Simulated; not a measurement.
# SiNH2 (doublet): correlated methods under varied settings at a displaced geometry (v1)

What do other methods and options give for SiNH2 (doublet) at this geometry, and how long do they take?

The runs use an electronic-structure code, Gaussian basis; the settings change from run to run.

25 further runs of the same task are left out: 10 for a known fault of the program, 6 that didn't finish, 9 set aside as unsound or not needed.

## 1. The system

The geometry is a PBE0/def2-TZVP stationary point (not a proven minimum) with its atoms shifted at random (size 0.040 Å).

4 atoms, charge 0, spin multiplicity 2.

Atoms are counted from 1 here; the program's logs count them from 0.

Bond lengths: Si1–N2 1.602 Å, Si1–H3 1.526 Å, N2–H4 1.022 Å. Angles: N2–Si1–H3 108.1°, Si1–N2–H4 134.9°.

## 2. BCCD on UHF/6-31++G**

File in.yaml:

```yaml
crystal:
  periodic: [false, false, false]
  atoms:
    - {symbol: Si, position_ang: [0.000459, -0.117484, 0.538594]}
    - {symbol: N, position_ang: [-0.000374, 0.176522, -1.036318]}
    - {symbol: H, position_ang: [0.047590, 1.220336, 1.271576]}
    - {symbol: H, position_ang: [-0.055187, -0.399736, -1.878055]}
basis:
  gaussian: {orbitals: "6-31++G**"}
magnetization: {spin_polarized: true, initial_magnetization: 1}
correlation: {method: bccd, electrons: valence}
scf: {omitted_lower_state_checks: [cluster_reference]}
output: {forces: true}
```

Command:

```sh
$ dft run in.yaml --threads 1 --pin off --events-out ev --progress --plain --max-ram 2393MiB
```

Output, shortened:

```text
Functional definition: HF
  name "HF"
  cite "Fock, Z. Phys. 61, 126 (1930) doi:10.1007/BF01340294"
  parent pbe
[...]
480 factors; integrals over basis functions are off by at most 1.0e-3 eV
[...]
mean field -9373.16407864 eV, -344.4574265312 hartree, gradient 3.9e-6 eV, S^2 0.827100; 8 other end points of the search recorded, 0 dependent functions left out
6 core orbitals not correlated: weight in the atoms' cores, before any rotation towards them, 1.000 or more for the frozen orbitals, at most 0.000 for the correlated occupied ones
reference -9373.16407864 eV, -344.4574265312 hartree; 6, 5 occupied and 42, 43 virtual orbitals, 480 factors
second order -6.56505542 eV of doubles, -0.00000000 eV of singles
cycle   1  -6.93360368 eV  change   -3.7e-1 eV  update   1.1e-1
[...]
cycle  23  -7.37300507 eV  change    5.3e-8 eV  update   1.1e-7
WARN: the results are in doubt because among natural orbitals full CI differs from the method by -0.100 eV
[...]
Total energy: -9380.53708370 eV, -344.7283794697 hartree
Atom 0 at     0.000459    -0.117484     0.538594 Å, force     0.008673     0.339109     0.644396 eV/Å
Atom 1 at    -0.000374     0.176522    -1.036318 Å, force    -0.082687    -0.329981    -0.982174 eV/Å
Atom 2 at     0.047590     1.220336     1.271576 Å, force     0.006397    -0.346582    -0.102310 eV/Å
Atom 3 at    -0.055187    -0.399736    -1.878055 Å, force     0.067617     0.337454     0.440088 eV/Å
Dipole moment:    -0.017720    -0.251316     0.170196 e Å
In doubt: among natural orbitals full CI differs from the method by -0.100 eV
Checks for a lower state left out: cluster_reference
```

It took 8.5 s on 1 thread of Arm Neoverse V1, shared host.

From the report: ⟨S²⟩ of the determinant 0.827 (pure doublet: 0.75); correlation -7.3730 eV; largest double amplitude 0.06. Mind the lines of doubt at the end of the log.

## 3. NEVPT2(1,10)/cc-pVDZ

File in.yaml:

```yaml
crystal:
  periodic: [false, false, false]
  atoms:
    - {symbol: Si, position_ang: [0.000459, -0.117484, 0.538594]}
    - {symbol: N, position_ang: [-0.000374, 0.176522, -1.036318]}
    - {symbol: H, position_ang: [0.047590, 1.220336, 1.271576]}
    - {symbol: H, position_ang: [-0.055187, -0.399736, -1.878055]}
basis:
  gaussian: {orbitals: cc-pVDZ}
magnetization: {spin_polarized: false, initial_magnetization: 1}
correlation: {method: sc_nevpt2, electrons: outside_noble_gas, active_space: {window: {electrons: 1, orbitals: 10}}}
```

Same command.

Output, shortened:

```text
Functional definition: HF
  name "HF"
  cite "Fock, Z. Phys. 61, 126 (1930) doi:10.1007/BF01340294"
  parent pbe
[...]
408 factors; integrals over basis functions are off by at most 1.1e-3 eV
[...]
mean field -9373.10859294 eV, -344.4553874695 hartree, gradient 2.6e-6 eV, S^2 0.750000; 10 other end points of the search recorded, 0 dependent functions left out
reference -9373.10859294 eV, -344.4553874695 hartree; 12, 11 occupied and 30, 31 virtual orbitals, 408 factors
state -9373.10859294 eV, -344.4553874695 hartree
state -9373.10859294 eV, -344.4553874695 hartree; corrected -9379.66435254 eV, -344.6963071909 hartree
state -9373.10007583 eV, -344.4550744712 hartree
state -9373.10007583 eV, -344.4550744712 hartree; corrected -9380.14220204 eV, -344.7138678361 hartree
state -9373.10007583 eV, -344.4550744712 hartree; corrected -9380.14220204 eV, -344.7138678361 hartree
the orbitals are reached from a further start. From the first start the search ends at -9373.10859294 eV, -344.4553874695 hartree
WARN: 9 active orbitals are nearly empty or full. The corrections depend on them more than the energy does, and are more stable in an active space without them
WARN: the results are in doubt because another end's mean lies 0.009 eV lower, and its corrected mean 0.478 eV higher
Total energy: -9380.14220204 eV, -344.7138678361 hartree
In doubt: another end's mean lies 0.009 eV lower, and its corrected mean 0.478 eV higher
```

It took 2.3 s on 1 thread of Arm Neoverse V1, shared host.

From the report: 10 determinants; active occupations 1.00, 0.00, 0.00, 0.00, 0.00, 0.00, 0.00, 0.00, 0.00, 0.00. Mind the lines of doubt at the end of the log.

## 4. BCCD on UHF/6-31++G**

File in.yaml:

```yaml
crystal:
  periodic: [false, false, false]
  atoms:
    - {symbol: Si, position_ang: [0.000459, -0.117484, 0.538594]}
    - {symbol: N, position_ang: [-0.000374, 0.176522, -1.036318]}
    - {symbol: H, position_ang: [0.047590, 1.220336, 1.271576]}
    - {symbol: H, position_ang: [-0.055187, -0.399736, -1.878055]}
basis:
  gaussian: {orbitals: "6-31++G**"}
magnetization: {spin_polarized: true, initial_magnetization: 1}
correlation: {method: bccd, electrons: valence}
output: {forces: true}
```

The command is unchanged.

Output, shortened:

```text
Functional definition: HF
  name "HF"
  cite "Fock, Z. Phys. 61, 126 (1930) doi:10.1007/BF01340294"
  parent pbe
[...]
480 factors; integrals over basis functions are off by at most 1.0e-3 eV
[...]
mean field -9373.16407864 eV, -344.4574265312 hartree, gradient 3.9e-6 eV, S^2 0.827100; 13 other end points of the search recorded, 0 dependent functions left out
determinant -9373.16407864 eV, -344.4574265312 hartree, with singles and doubles -9380.56816936 eV, -344.7295218465 hartree
determinant -9371.72671821 eV, -344.4046045095 hartree, with singles and doubles -9378.34805499 eV, -344.6479341483 hartree
determinant -9371.25829295 eV, -344.3873901989 hartree, with singles and doubles -9377.78011920 eV, -344.6270628929 hartree
determinant -9370.56136958 eV, -344.3617787373 hartree, with singles and doubles -9377.60319191 eV, -344.6205609350 hartree
[...]
reference -9373.16407864 eV, -344.4574265312 hartree; 6, 5 occupied and 42, 43 virtual orbitals, 480 factors
second order -6.56505542 eV of doubles, -0.00000000 eV of singles
cycle   1  -7.34059400 eV  change   -1.1e-1 eV  update   3.6e-2
[...]
cycle  21  -7.37300481 eV  change    2.0e-8 eV  update   1.2e-7
WARN: the results are in doubt because among natural orbitals full CI differs from the method by -0.100 eV
[...]
Total energy: -9380.53708345 eV, -344.7283794602 hartree
Atom 0 at     0.000459    -0.117484     0.538594 Å, force     0.008673     0.339109     0.644396 eV/Å
Atom 1 at    -0.000374     0.176522    -1.036318 Å, force    -0.082687    -0.329981    -0.982174 eV/Å
Atom 2 at     0.047590     1.220336     1.271576 Å, force     0.006397    -0.346582    -0.102310 eV/Å
Atom 3 at    -0.055187    -0.399736    -1.878055 Å, force     0.067617     0.337454     0.440088 eV/Å
Dipole moment:    -0.017720    -0.251316     0.170196 e Å
In doubt: among natural orbitals full CI differs from the method by -0.100 eV
```

Wall time 12 s (1 thread of Arm Neoverse V1, shared host).

From the report: ⟨S²⟩ of the determinant 0.827 (pure doublet: 0.75); correlation -7.3730 eV; largest double amplitude 0.06. The program marks this result as in doubt; its last lines say why.

## 5. CASSCF(3,10)/cc-pVDZ

in.yaml, as its differences from that of step 4:

```diff
@@ -8,5 +8,4 @@
 basis:
-  gaussian: {orbitals: "6-31++G**"}
-magnetization: {spin_polarized: true, initial_magnetization: 1}
-correlation: {method: bccd, electrons: valence}
-output: {forces: true}
+  gaussian: {orbitals: cc-pVDZ}
+magnetization: {spin_polarized: false, initial_magnetization: 1}
+correlation: {active_space: {window: {electrons: 3, orbitals: 10}, states: [{multiplicity: 2, weights: [1, 0.5, 1, 1]}], root: 2}}
```

Launched as before.

Output, shortened:

```text
Functional definition: HF
  name "HF"
  cite "Fock, Z. Phys. 61, 126 (1930) doi:10.1007/BF01340294"
  parent pbe
[...]
794 factors; integrals over basis functions are off by at most 2.2e-7 eV
[...]
mean field -9373.10867670 eV, -344.4553905475 hartree, gradient 2.6e-6 eV, S^2 0.750000; 10 other end points of the search recorded, 0 dependent functions left out
reference -9373.10867670 eV, -344.4553905475 hartree; 12, 11 occupied and 30, 31 virtual orbitals, 794 factors
state -9374.10665116 eV, -344.4920654324 hartree
state -9372.32743007 eV, -344.4266802635 hartree
state -9370.25634591 eV, -344.3505693245 hartree
state -9369.66080571 eV, -344.3286836256 hartree
[...]
the orbitals are reached from a further start. From the first start the search ends at -9371.39295891 eV, -344.3923390815 hartree
Total energy: -9370.25634591 eV, -344.3505693245 hartree
```

Wall time 12 s (1 thread of Arm Neoverse V1, shared host).

From the report: 450 determinants; active occupations (of the averaged states) 1.52, 0.85, 0.59, 0.01, 0.01, 0.01, 0.00, 0.00, 0.00, 0.00.

## 6. HF/cc-pVDZ

in.yaml, as its differences from that of step 5:

```diff
@@ -10,2 +10,3 @@
 magnetization: {spin_polarized: false, initial_magnetization: 1}
-correlation: {active_space: {window: {electrons: 3, orbitals: 10}, states: [{multiplicity: 2, weights: [1, 0.5, 1, 1]}], root: 2}}
+hamiltonian: {xc: hf, pseudopotentials: {relativity: none}}
+output: {forces: true, orbitals: {seedname: orbitals}}
```

Same command.

Output, shortened:

```text
Functional definition: HF
  name "HF"
  cite "Fock, Z. Phys. 61, 126 (1930) doi:10.1007/BF01340294"
  parent pbe
[...]
408 factors; integrals over basis functions are off by at most 1.1e-3 eV
[...]
mean field -9373.10859294 eV, -344.4553874695 hartree, gradient 2.4e-5 eV, S^2 0.750000; 2 other end points of the search recorded, 0 dependent functions left out
[...]
reference -9373.10859294 eV, -344.4553874695 hartree; 12, 11 occupied and 30, 31 virtual orbitals, 408 factors
Total energy: -9373.10859294 eV, -344.4553874695 hartree
Atom 0 at     0.000459    -0.117484     0.538594 Å, force     0.005210    -0.484084     2.273303 eV/Å
Atom 1 at    -0.000374     0.176522    -1.036318 Å, force    -0.076836    -0.236409    -2.485805 eV/Å
Atom 2 at     0.047590     1.220336     1.271576 Å, force     0.000731    -0.016799    -0.389454 eV/Å
Atom 3 at    -0.055187    -0.399736    -1.878055 Å, force     0.070895     0.737291     0.601957 eV/Å
Dipole moment:    -0.016598    -0.063737    -0.103144 e Å
```

Run time: 0.75 s. Hardware: 1 thread of Arm Neoverse V1, shared host.

## 7. BCCD(T) on UHF/STO-3G

File in.yaml:

```yaml
crystal:
  periodic: [false, false, false]
  atoms:
    - {symbol: Si, position_ang: [0.000459, -0.117484, 0.538594]}
    - {symbol: N, position_ang: [-0.000374, 0.176522, -1.036318]}
    - {symbol: H, position_ang: [0.047590, 1.220336, 1.271576]}
    - {symbol: H, position_ang: [-0.055187, -0.399736, -1.878055]}
basis:
  gaussian: {orbitals: STO-3G}
magnetization: {spin_polarized: true, initial_magnetization: 1}
hamiltonian: {pseudopotentials: {relativity: none}}
correlation: {method: bccd_t, electrons: outside_noble_gas}
scf: {lower_state_search: off}
```

The command is unchanged.

Output, shortened:

```text
Functional definition: HF
  name "HF"
  cite "Fock, Z. Phys. 61, 126 (1930) doi:10.1007/BF01340294"
  parent pbe
[...]
185 factors; integrals over basis functions are off by at most 3.1e-5 eV
[...]
mean field -9262.58242000 eV, -340.3936255313 hartree, gradient 2.5e-6 eV, S^2 0.785748; 0 other end points of the search recorded, 0 dependent functions left out
6 core orbitals not correlated: weight in the atoms' cores, before any rotation towards them, 1.000 or more for the frozen orbitals, at most 0.000 for the correlated occupied ones
reference -9262.58242000 eV, -340.3936255313 hartree; 6, 5 occupied and 4, 5 virtual orbitals, 185 factors
second order -2.06633262 eV of doubles, -0.00000000 eV of singles
cycle   1  -2.49688739 eV  change   -4.3e-1 eV  update   1.0e-1
[...]
cycle  17  -3.13628740 eV  change    7.2e-6 eV  update   7.9e-6
perturbative correction -0.17420390 eV, -0.0064018752 hartree
Total energy: -9265.89291130 eV, -340.5152838424 hartree
Checks for a lower state left out: stability, starts, cluster_reference, orbital_swaps, neighbouring_geometries, increment
```

Run time: 0.18 s. Hardware: 1 thread of Arm Neoverse V1, shared host.

From the report: ⟨S²⟩ of the determinant 0.786 (pure doublet: 0.75); correlation -3.3105 eV; largest double amplitude 0.14.

## 8. CASCI(1,3)/6-31G

File in.yaml:

```yaml
crystal:
  periodic: [false, false, false]
  atoms:
    - {symbol: Si, position_ang: [0.000459, -0.117484, 0.538594]}
    - {symbol: N, position_ang: [-0.000374, 0.176522, -1.036318]}
    - {symbol: H, position_ang: [0.047590, 1.220336, 1.271576]}
    - {symbol: H, position_ang: [-0.055187, -0.399736, -1.878055]}
basis:
  gaussian: {orbitals: 6-31G}
magnetization: {spin_polarized: false, initial_magnetization: 1}
correlation: {active_space: {window: {electrons: 1, orbitals: 3}, fixed_orbitals: true, states: [{multiplicity: 2, weights: [1, 1, 1]}], root: 1}}
scf: {lower_state_search: off}
```

The command is unchanged.

Output, shortened:

```text
Functional definition: HF
  name "HF"
  cite "Fock, Z. Phys. 61, 126 (1930) doi:10.1007/BF01340294"
  parent pbe
[...]
574 factors; integrals over basis functions are off by at most 1.4e-7 eV
[...]
mean field -9371.03044487 eV, -344.3790169364 hartree, gradient 2.9e-6 eV, S^2 0.750000; 0 other end points of the search recorded, 0 dependent functions left out
reference -9371.03044487 eV, -344.3790169364 hartree; 12, 11 occupied and 14, 15 virtual orbitals, 574 factors
state -9371.03044487 eV, -344.3790169364 hartree
state -9364.82048293 eV, -344.1508050445 hartree
state -9361.43055513 eV, -344.0262274955 hartree
Total energy: -9364.82048293 eV, -344.1508050445 hartree
Checks for a lower state left out: stability, starts, cluster_reference, orbital_swaps, neighbouring_geometries, increment
```

It took 0.24 s on 1 thread of Arm Neoverse V1, shared host.

From the report: 3 determinants; active occupations (of the averaged states) 0.33, 0.33, 0.33.

## 9. HF/def2-SVP

File in.yaml:

```yaml
crystal:
  periodic: [false, false, false]
  atoms:
    - {symbol: Si, position_ang: [0.000459, -0.117484, 0.538594]}
    - {symbol: N, position_ang: [-0.000374, 0.176522, -1.036318]}
    - {symbol: H, position_ang: [0.047590, 1.220336, 1.271576]}
    - {symbol: H, position_ang: [-0.055187, -0.399736, -1.878055]}
basis:
  gaussian: {orbitals: def2-SVP}
magnetization: {spin_polarized: true, initial_magnetization: 1}
hamiltonian: {xc: hf}
scf: {lower_state_search: light}
output: {orbitals: {seedname: orbitals}}
```

The command is unchanged.

Output, shortened:

```text
Functional definition: HF
  name "HF"
  cite "Fock, Z. Phys. 61, 126 (1930) doi:10.1007/BF01340294"
  parent pbe
[...]
414 factors; integrals over basis functions are off by at most 8.7e-4 eV
[...]
mean field -9369.67394602 eV, -344.3291665233 hartree, gradient 5.6e-6 eV, S^2 0.828473; 1 other end points of the search recorded, 0 dependent functions left out
reference -9369.67394602 eV, -344.3291665233 hartree; 12, 11 occupied and 30, 31 virtual orbitals, 414 factors
Total energy: -9369.67394602 eV, -344.3291665233 hartree
```

It took 0.75 s on 1 thread of Arm Neoverse V1, shared host.

From the report: ⟨S²⟩ of the determinant 0.828 (pure doublet: 0.75).

## 10. CASSCF(3,2)/STO-3G

File in.yaml:

```yaml
crystal:
  periodic: [false, false, false]
  atoms:
    - {symbol: Si, position_ang: [0.000459, -0.117484, 0.538594]}
    - {symbol: N, position_ang: [-0.000374, 0.176522, -1.036318]}
    - {symbol: H, position_ang: [0.047590, 1.220336, 1.271576]}
    - {symbol: H, position_ang: [-0.055187, -0.399736, -1.878055]}
basis:
  gaussian: {orbitals: STO-3G}
magnetization: {spin_polarized: false, initial_magnetization: 1}
correlation: {active_space: {window: {electrons: 3, orbitals: 2}}}
scf: {lower_state_search: off}
output: {forces: true}
```

The command is unchanged.

Output, shortened:

```text
Functional definition: HF
  name "HF"
  cite "Fock, Z. Phys. 61, 126 (1930) doi:10.1007/BF01340294"
  parent pbe
[...]
185 factors; integrals over basis functions are off by at most 3.1e-5 eV
[...]
mean field -9262.46500092 eV, -340.3893104595 hartree, gradient 2.6e-6 eV, S^2 0.750000; 0 other end points of the search recorded, 0 dependent functions left out
reference -9262.46500092 eV, -340.3893104595 hartree; 12, 11 occupied and 4, 5 virtual orbitals, 185 factors
state -9262.46500092 eV, -340.3893104595 hartree
[...]
Total energy: -9262.46500092 eV, -340.3893104595 hartree
Atom 0 at     0.000459    -0.117484     0.538594 Å, force     0.008405    -0.418367     3.295923 eV/Å
Atom 1 at    -0.000374     0.176522    -1.036318 Å, force     0.026551     1.364916    -1.349688 eV/Å
Atom 2 at     0.047590     1.220336     1.271576 Å, force    -0.034558    -0.874207    -1.708616 eV/Å
Atom 3 at    -0.055187    -0.399736    -1.878055 Å, force    -0.000398    -0.072341    -0.237619 eV/Å
Dipole moment:    -0.015514    -0.078583    -0.109632 e Å
Checks for a lower state left out: stability, starts, cluster_reference, orbital_swaps, neighbouring_geometries, increment
```

Run time: 0.12 s. Hardware: 1 thread of Arm Neoverse V1, shared host.

From the report: 2 determinants; active occupations 2.00, 1.00. With so small a space the active step adds no correlation: the energy is the mean field's.

## 11. All runs side by side

Where basis and cores are those of an earlier UCCSDT(Q)/cc-pVDZ run (-9381.2784 eV), and the state is the same kind, the miss against it is given. † marks a result that the program doubts.

```csv
level,correlated,functions,energy (eV),from UCCSDT(Q) (meV),time
BCCD on UHF/6-31++G** †,valence,54,-9380.5371,,8.5 s
"NEVPT2(1,10)/cc-pVDZ †",outside noble gas,42,-9380.1422,1136.2,2.3 s
BCCD on UHF/6-31++G** †,valence,54,-9380.5371,,12 s
"CASSCF(3,10)/cc-pVDZ (excited root 2 of an average)",,42,-9370.2563,,12 s
HF/cc-pVDZ,,42,-9373.1086,,0.75 s
BCCD(T) on UHF/STO-3G,outside noble gas,16,-9265.8929,,0.18 s
"CASCI(1,3)/6-31G (excited root 1 of an average)",,26,-9364.8205,,0.24 s
HF/def2-SVP,,42,-9369.6739,,0.75 s
"CASSCF(3,2)/STO-3G",,16,-9262.4650,,0.12 s
```

## 12. Summary of results

```
quantity                          value
    runs                              9
quickest     CASSCF(3,2)/STO-3G, 0.12 s
 slowest  BCCD on UHF/6-31++G** †, 12 s
```

What this shows: Total energies in different bases, with other cores or another treatment of relativity can't be set against each other. BCCD on UHF/6-31++G** † took 96 times as long as CASSCF(3,2)/STO-3G; the jobs differ in more than the method.
